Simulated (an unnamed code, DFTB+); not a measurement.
How well does each level of theory give the equilibrium volume per atom of hcp Mg?

Reference value: 22.65 Å³/atom (measured, copied from a table, unchecked, extrapolated to 0 K and zero-point effects removed; as tabulated in Lejaeghere et al. (2013), arXiv:1204.2733).

```
level (code)              value (Å³/atom)
------------------------  ---------------
GFN1-xTB as cut by DFTB+            42.47
LDA (unnamed code)                        21.61
PBE (unnamed code)                          [?]
PBE-D3(BJ) (unnamed code)                 21.74
r²SCAN-D4 (unnamed code)                    [?]
HSE06 (unnamed code)                      22.90
```

Problem. Some entries are withheld; supply them.

Solution. 
- PBE (unnamed code), value (Å³/atom): 22.95
- r²SCAN-D4 (unnamed code), value (Å³/atom): 22.48

Errors against the reference: GFN1-xTB as cut by DFTB+ +88 %, LDA -4.6 %, PBE +1.3 %, PBE-D3(BJ) -4.0 %, r²SCAN-D4 -0.8 %, HSE06 +1.1 %.

Once the reference is moved by up to 2.0 % (a margin picked here for doubts on the reference and the settings) and values within 0.3 % count as equal, the nearest can be r²SCAN-D4 (-0.8 %), HSE06 (+1.1 %) or PBE (+1.3 %). Among them GFN1-xTB as cut by DFTB+ (+88 %) misses by most.

Published values of wave-function and many-body methods: 22.96 ± 0.05 Å³/atom (published DMC value, static lattice; Pozzo and Alfè (2008), arXiv:0801.2865).

GFN1-xTB as cut by DFTB+: the cell moved over 20 % in volume from its start and ended as an insulator with a gap of 2.2 eV, while real hcp Mg is a metal. GFN1-xTB as cut by DFTB+: the method was fitted mainly to molecules. GFN1-xTB as cut by DFTB+: codes differ in how they cut the long-range tail of xTB's charge interaction in a crystal, so the value belongs to this code. r²SCAN-D4: a distance lies near a switch of the dispersion term, which can move the cell. HSE06: exact exchange on metals is sensitive to the k mesh and can open a false gap. HSE06: the run warned that the count of filled bands differs between k points. Cutoffs and k meshes differ between the levels. The unnamed code's density-functional and Hartree–Fock values are scalar-relativistic unless marked +SOC, with PAW data made under PBE.

Differences are worked out from the printed values.
